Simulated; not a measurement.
# BHO (singlet): one geometry, many settings

What do other methods and options give for BHO (singlet) at this geometry, and how long do they take?

Method: the settings change from run to run; program: unnamed code, Gaussian basis.

9 further runs of the same task are left out: 2 that didn't finish, 7 set aside as unsound or not needed.

### Step 1. What is computed

The geometry is a PBE0/def2-TZVP stationary point (not a proven minimum).

3 atoms, charge 0, spin multiplicity 1.

Atoms are counted from 1 here; the program's logs count them from 0.

Bond lengths: B1–O2 1.198 Å, B1–H3 1.173 Å. Angles: O2–B1–H3 180.0°.

### Step 2. HF/cc-pVDZ

The input, in.yaml:

```yaml
crystal:
  periodic: [false, false, false]
  atoms:
    - {symbol: B, position_ang: [0.000000, 0.000000, 0.008418]}
    - {symbol: O, position_ang: [0.000000, 0.000000, -1.189543]}
    - {symbol: H, position_ang: [0.000000, 0.000000, 1.181125]}
basis:
  gaussian: {orbitals: cc-pVDZ}
magnetization: {spin_polarized: true, initial_magnetization: 0}
hamiltonian: {xc: hf}
output: {orbitals: {seedname: orbitals}}
```

The run is started by

```
$ dft run in.yaml --threads 1 --pin off --events-out ev --progress --plain --max-ram 2393MiB
```

Output:

```text
Functional definition: HF
  name "HF"
  cite "Fock, Z. Phys. 61, 126 (1930) doi:10.1007/BF01340294"
  parent pbe
  exchange = exact_x
  correlation = 0
304 factors; integrals over basis functions are off by at most 8.0e-4 eV
mean field evaluation 1: about -2722.3890 eV, gradient 2.8e1 eV
mean field evaluation 2: about -2722.3909 eV, gradient 2.8e1 eV
mean field evaluation 4: about -2725.8526 eV, gradient 1.5e0 eV
mean field evaluation 8: about -2725.8763 eV, gradient 5.8e-5 eV
mean field -2725.87626664 eV, -100.1741051336 hartree, gradient 5.6e-5 eV, S^2 0.000000; 0 other end points of the search recorded, 0 dependent functions left out
reference -2725.87626664 eV, -100.1741051336 hartree; 7, 7 occupied and 26, 26 virtual orbitals, 304 factors
Total energy: -2725.87626664 eV, -100.1741051336 hartree
```

Wall time 0.12 s (1 thread of Arm Neoverse V2, shared host).

From the report: ⟨S²⟩ of the determinant 0.000 (pure singlet: 0.00).

### Step 3. CCSD(T) on RHF/6-31G*

The input, in.yaml:

```yaml
crystal:
  periodic: [false, false, false]
  atoms:
    - {symbol: B, position_ang: [0.000000, 0.000000, 0.008418]}
    - {symbol: O, position_ang: [0.000000, 0.000000, -1.189543]}
    - {symbol: H, position_ang: [0.000000, 0.000000, 1.181125]}
basis:
  gaussian: {orbitals: "6-31G*"}
magnetization: {spin_polarized: false}
correlation: {method: ccsd_t, electrons: valence}
```

Launched as before.

Output:

```text
Functional definition: HF
  name "HF"
  cite "Fock, Z. Phys. 61, 126 (1930) doi:10.1007/BF01340294"
  parent pbe
  exchange = exact_x
  correlation = 0
298 factors; integrals over basis functions are off by at most 9.4e-4 eV
mean field evaluation 1: about -2722.1236 eV, gradient 4.0e1 eV
mean field evaluation 2: about -2722.1280 eV, gradient 4.0e1 eV
mean field evaluation 4: about -2725.6271 eV, gradient 2.1e0 eV
mean field evaluation 8: about -2725.6504 eV, gradient 1.1e-1 eV
mean field evaluation 16: about -2725.6422 eV, gradient 4.4e-1 eV
mean field -2725.65050375 eV, -100.1658085007 hartree, gradient 2.0e-6 eV, S^2 0.000000; 0 other end points of the search recorded, 0 dependent functions left out
2 core orbitals not correlated: weight in the atoms' cores, before any rotation towards them, 1.000 or more for the frozen orbitals, at most 0.000 for the correlated occupied ones
reference -2725.65050375 eV, -100.1658085007 hartree; 5, 5 occupied and 25, 25 virtual orbitals, 298 factors
second order -7.01994888 eV of doubles, -0.00000000 eV of singles
cycle   1  -6.85401311 eV  change    1.7e-1 eV  update   9.7e-2
cycle   2  -7.11275234 eV  change   -2.6e-1 eV  update   3.0e-2
cycle   3  -7.19496437 eV  change   -8.2e-2 eV  update   1.7e-2
cycle   4  -7.18588319 eV  change    9.1e-3 eV  update   2.8e-3
cycle   5  -7.18666249 eV  change   -7.8e-4 eV  update   8.9e-4
cycle   6  -7.18703844 eV  change   -3.8e-4 eV  update   2.4e-4
cycle   7  -7.18697705 eV  change    6.1e-5 eV  update   7.6e-5
cycle   8  -7.18697516 eV  change    1.9e-6 eV  update   2.7e-5
cycle   9  -7.18697512 eV  change    3.7e-8 eV  update   6.7e-6
perturbative correction -0.23878452 eV, -0.0087751694 hartree
Total energy: -2733.07626340 eV, -100.4387001343 hartree
```

Run time: 0.18 s. Hardware: 1 thread of Arm Neoverse V2, shared host.

From the report: correlation -7.4258 eV; T1 0.022; largest double amplitude 0.07.

### Step 4. MP2 on RHF/def2-SVP

in.yaml: that of step 3 with these lines changed.

```diff
@@ -7,4 +7,7 @@
 basis:
-  gaussian: {orbitals: "6-31G*"}
+  gaussian: {orbitals: def2-SVP}
 magnetization: {spin_polarized: false}
-correlation: {method: ccsd_t, electrons: valence}
+correlation: {method: mp2, electrons: outside_noble_gas}
+accuracy: high
+scf: {lower_state_search: off}
+output: {forces: true}
```

Launched as before.

Output:

```text
Functional definition: HF
  name "HF"
  cite "Fock, Z. Phys. 61, 126 (1930) doi:10.1007/BF01340294"
  parent pbe
  exchange = exact_x
  correlation = 0
these checks for a lower state are left out or cut short: starts, cluster_reference, orbital_swaps, neighbouring_geometries, increment
623 factors; integrals over basis functions are off by at most 3.5e-9 eV
mean field evaluation 1: about -2720.0154 eV, gradient 4.0e1 eV
mean field evaluation 2: about -2720.0179 eV, gradient 4.0e1 eV
mean field evaluation 4: about -2723.5191 eV, gradient 2.1e0 eV
mean field evaluation 8: about -2723.5414 eV, gradient 1.0e-1 eV
mean field -2723.54142313 eV, -100.0883012173 hartree, gradient 1.9e-8 eV, S^2 0.000000; 0 other end points of the search recorded, 0 dependent functions left out
2 core orbitals not correlated: weight in the atoms' cores, before any rotation towards them, 1.000 or more for the frozen orbitals, at most 0.000 for the correlated occupied ones
reference -2723.54142313 eV, -100.0883012173 hartree; 5, 5 occupied and 26, 26 virtual orbitals, 623 factors
second order -7.28224648 eV of doubles, -0.00000000 eV of singles
the calculation of the forces begins
mean field evaluation 16: about -2723.5377 eV, gradient 4.2e-2 eV
Total energy: -2730.82366961 eV, -100.3559188392 hartree
Atom 0 at     0.000000     0.000000     0.008418 Å, force     0.000000     0.000000     1.203467 eV/Å
Atom 1 at     0.000000     0.000000    -1.189543 Å, force    -0.000000    -0.000000    -1.375007 eV/Å
Atom 2 at     0.000000     0.000000     1.181125 Å, force     0.000000    -0.000000     0.171540 eV/Å
Dipole moment:     0.000000    -0.000000     0.473951 e Å
Checks for a lower state left out: starts, cluster_reference, orbital_swaps, neighbouring_geometries, increment
```

Run time: 0.3 s. Hardware: 1 thread of Arm Neoverse V2, shared host.

### Step 5. BCCD(T) on RHF/x2c-TZVPPall

The input, in.yaml:

```yaml
crystal:
  periodic: [false, false, false]
  atoms:
    - {symbol: B, position_ang: [0.000000, 0.000000, 0.008418]}
    - {symbol: O, position_ang: [0.000000, 0.000000, -1.189543]}
    - {symbol: H, position_ang: [0.000000, 0.000000, 1.181125]}
basis:
  gaussian: {orbitals: x2c-TZVPPall}
magnetization: {spin_polarized: false}
correlation: {method: bccd_t, electrons: outside_noble_gas}
```

The command is unchanged.

Output:

```text
Functional definition: HF
  name "HF"
  cite "Fock, Z. Phys. 61, 126 (1930) doi:10.1007/BF01340294"
  parent pbe
  exchange = exact_x
  correlation = 0
477 factors; integrals over basis functions are off by at most 1.2e-3 eV
mean field evaluation 1: about -2724.6654 eV, gradient 4.3e1 eV
mean field evaluation 2: about -2724.6660 eV, gradient 4.3e1 eV
mean field evaluation 4: about -2728.3738 eV, gradient 2.3e0 eV
mean field evaluation 8: about -2728.4009 eV, gradient 1.3e-1 eV
mean field evaluation 16: about -2728.3981 eV, gradient 4.6e-1 eV
mean field -2728.40101327 eV, -100.2668878610 hartree, gradient 2.9e-6 eV, S^2 0.000000; 0 other end points of the search recorded, 0 dependent functions left out
2 core orbitals not correlated: weight in the atoms' cores, before any rotation towards them, 1.000 or more for the frozen orbitals, at most 0.000 for the correlated occupied ones
reference -2728.40101327 eV, -100.2668878610 hartree; 5, 5 occupied and 69, 69 virtual orbitals, 477 factors
second order -8.95778221 eV of doubles, -0.00000000 eV of singles
cycle   1  -8.68385852 eV  change    2.7e-1 eV  update   9.3e-2
cycle   2  -8.94804374 eV  change   -2.6e-1 eV  update   3.8e-2
cycle   3  -9.03409653 eV  change   -8.6e-2 eV  update   1.7e-2
cycle   4  -9.02836532 eV  change    5.7e-3 eV  update   5.5e-3
cycle   5  -9.02473011 eV  change    3.6e-3 eV  update   1.3e-3
cycle   6  -9.02551480 eV  change   -7.8e-4 eV  update   3.9e-4
cycle   7  -9.02553395 eV  change   -1.9e-5 eV  update   1.1e-4
cycle   8  -9.02548779 eV  change    4.6e-5 eV  update   3.1e-5
cycle   9  -9.02549327 eV  change   -5.5e-6 eV  update   1.4e-5
cycle  10  -9.02549283 eV  change    4.4e-7 eV  update   3.0e-6
perturbative correction -0.42651213 eV, -0.0156740317 hartree
Total energy: -2737.85301823 eV, -100.6142426366 hartree
Relativity: scalar
```

It took 1.1 s on 1 thread of Arm Neoverse V2, shared host.

From the report: correlation -9.4520 eV; largest double amplitude 0.04.

### Step 6. CCSDTQ on UHF/STO-3G

in.yaml: that of step 5 with these lines changed.

```diff
@@ -7,4 +7,4 @@
 basis:
-  gaussian: {orbitals: x2c-TZVPPall}
-magnetization: {spin_polarized: false}
-correlation: {method: bccd_t, electrons: outside_noble_gas}
+  gaussian: {orbitals: STO-3G}
+magnetization: {spin_polarized: true, initial_magnetization: 0}
+correlation: {method: ccsdtq, electrons: outside_noble_gas}
```

Same command.

Output:

```text
Functional definition: HF
  name "HF"
  cite "Fock, Z. Phys. 61, 126 (1930) doi:10.1007/BF01340294"
  parent pbe
  exchange = exact_x
  correlation = 0
167 factors; integrals over basis functions are off by at most 2.1e-8 eV
mean field evaluation 1: about -2685.6153 eV, gradient 2.3e1 eV
mean field evaluation 2: about -2685.6210 eV, gradient 2.3e1 eV
mean field evaluation 4: about -2689.1524 eV, gradient 1.3e0 eV
mean field evaluation 8: about -2689.1699 eV, gradient 2.8e-2 eV
mean field evaluation 16: about -2689.1656 eV, gradient 3.2e-1 eV
mean field -2689.16985681 eV, -98.8251694530 hartree, gradient 6.0e-7 eV, S^2 0.000000; 0 other end points of the search recorded, 0 dependent functions left out
2 core orbitals not correlated: weight in the atoms' cores, before any rotation towards them, 1.000 or more for the frozen orbitals, at most 0.000 for the correlated occupied ones
reference -2689.16985681 eV, -98.8251694530 hartree; 5, 5 occupied and 4, 4 virtual orbitals, 167 factors
second order -3.40370328 eV of doubles, -0.00000000 eV of singles
cycle   1  -3.26969537 eV  change    1.3e-1 eV  update   1.3e-1
cycle   2  -3.66728742 eV  change   -4.0e-1 eV  update   7.7e-2
cycle   3  -3.79168871 eV  change   -1.2e-1 eV  update   1.8e-2
cycle   4  -3.81305907 eV  change   -2.1e-2 eV  update   7.3e-3
cycle   5  -3.82055023 eV  change   -7.5e-3 eV  update   3.3e-3
cycle   6  -3.82013865 eV  change    4.1e-4 eV  update   9.0e-4
cycle   7  -3.81982121 eV  change    3.2e-4 eV  update   5.0e-4
cycle   8  -3.81965254 eV  change    1.7e-4 eV  update   1.0e-4
cycle   9  -3.81967185 eV  change   -1.9e-5 eV  update   3.6e-5
cycle  10  -3.81968354 eV  change   -1.2e-5 eV  update   1.3e-5
cycle  11  -3.81966107 eV  change    2.2e-5 eV  update   6.6e-6
cycle  12  -3.81966856 eV  change   -7.5e-6 eV  update   2.6e-6
cycle  13  -3.81966736 eV  change    1.2e-6 eV  update   6.9e-7
cycle  14  -3.81966637 eV  change    9.8e-7 eV  update   3.0e-7
cycle  15  -3.81966628 eV  change    9.3e-8 eV  update   1.4e-7
Total energy: -2692.98952309 eV, -98.9655395997 hartree
```

Wall time 13 s (1 thread of Arm Neoverse V2, shared host); peak memory 0.31 GiB.

From the report: ⟨S²⟩ of the determinant 0.000 (pure singlet: 0.00); correlation -3.8197 eV; T1 0.018; largest double amplitude 0.12.

### Step 7. CCSDT(Q) on RHF/def2-SVP

The input, in.yaml:

```yaml
crystal:
  periodic: [false, false, false]
  atoms:
    - {symbol: B, position_ang: [0.000000, 0.000000, 0.008418]}
    - {symbol: O, position_ang: [0.000000, 0.000000, -1.189543]}
    - {symbol: H, position_ang: [0.000000, 0.000000, 1.181125]}
basis:
  gaussian: {orbitals: def2-SVP}
magnetization: {spin_polarized: false}
correlation: {method: ccsdt_q, electrons: all}
output: {forces: true}
```

Same command.

Output:

```text
Functional definition: HF
  name "HF"
  cite "Fock, Z. Phys. 61, 126 (1930) doi:10.1007/BF01340294"
  parent pbe
  exchange = exact_x
  correlation = 0
546 factors; integrals over basis functions are off by at most 2.3e-7 eV
mean field evaluation 1: about -2720.0154 eV, gradient 4.0e1 eV
mean field evaluation 2: about -2720.0179 eV, gradient 4.0e1 eV
mean field evaluation 4: about -2723.5191 eV, gradient 2.1e0 eV
mean field evaluation 8: about -2723.5414 eV, gradient 1.0e-1 eV
mean field evaluation 16: about -2723.5367 eV, gradient 4.2e-1 eV
mean field -2723.54142312 eV, -100.0883012171 hartree, gradient 1.4e-6 eV, S^2 0.000000; 0 other end points of the search recorded, 0 dependent functions left out
reference -2723.54142312 eV, -100.0883012171 hartree; 7, 7 occupied and 26, 26 virtual orbitals, 546 factors
second order -7.41140072 eV of doubles, -0.00000000 eV of singles
cycle   1  -7.26257983 eV  change    1.5e-1 eV  update   1.1e-1
cycle   2  -7.64480682 eV  change   -3.8e-1 eV  update   6.4e-2
cycle   3  -7.89100001 eV  change   -2.5e-1 eV  update   2.2e-2
cycle   4  -7.87091929 eV  change    2.0e-2 eV  update   6.3e-3
cycle   5  -7.86549956 eV  change    5.4e-3 eV  update   2.4e-3
cycle   6  -7.86717947 eV  change   -1.7e-3 eV  update   1.2e-3
cycle   7  -7.86834506 eV  change   -1.2e-3 eV  update   3.1e-4
cycle   8  -7.86833670 eV  change    8.4e-6 eV  update   1.2e-4
cycle   9  -7.86825104 eV  change    8.6e-5 eV  update   4.1e-5
cycle  10  -7.86827316 eV  change   -2.2e-5 eV  update   1.6e-5
cycle  11  -7.86824989 eV  change    2.3e-5 eV  update   7.3e-6
cycle  12  -7.86825196 eV  change   -2.1e-6 eV  update   2.1e-6
cycle  13  -7.86825349 eV  change   -1.5e-6 eV  update   9.2e-7
cycle  14  -7.86825401 eV  change   -5.1e-7 eV  update   3.6e-7
perturbative correction -0.02727798 eV, -0.0010024472 hartree
the calculation of the forces begins
Total energy: -2731.43695511 eV, -100.3784566658 hartree
Atom 0 at     0.000000     0.000000     0.008418 Å, force     0.000000    -0.000000     0.887639 eV/Å
Atom 1 at     0.000000     0.000000    -1.189543 Å, force     0.000000    -0.000000    -1.129850 eV/Å
Atom 2 at     0.000000     0.000000     1.181125 Å, force    -0.000000     0.000000     0.242211 eV/Å
Dipole moment:     0.000000    -0.000000     0.483053 e Å
```

Wall time 73 s (1 thread of Arm Neoverse V2, shared host); peak memory 0.54 GiB.

From the report: correlation -7.8955 eV; T1 0.017; largest double amplitude 0.07.

### Step 8. The runs in one table

```
                      level         correlated  functions  energy (eV)    time
                 HF/cc-pVDZ                            33   -2725.8763  0.12 s
      CCSD(T) on RHF/6-31G*            valence         32   -2733.0763  0.18 s
        MP2 on RHF/def2-SVP  outside noble gas         33   -2730.8237   0.3 s
BCCD(T) on RHF/x2c-TZVPPall  outside noble gas         76   -2737.8530   1.1 s
       CCSDTQ on UHF/STO-3G  outside noble gas         11   -2692.9895    13 s
   CCSDT(Q) on RHF/def2-SVP                all         33   -2731.4370    73 s
```

### Step 9. Results

```
quantity                           value
    runs                               6
quickest              HF/cc-pVDZ, 0.12 s
 slowest  CCSDT(Q) on RHF/def2-SVP, 73 s
```

Total energies in different bases, with other cores or another treatment of relativity can't be set against each other. CCSDT(Q) on RHF/def2-SVP took 605 times as long as HF/cc-pVDZ; the jobs differ in more than the method.
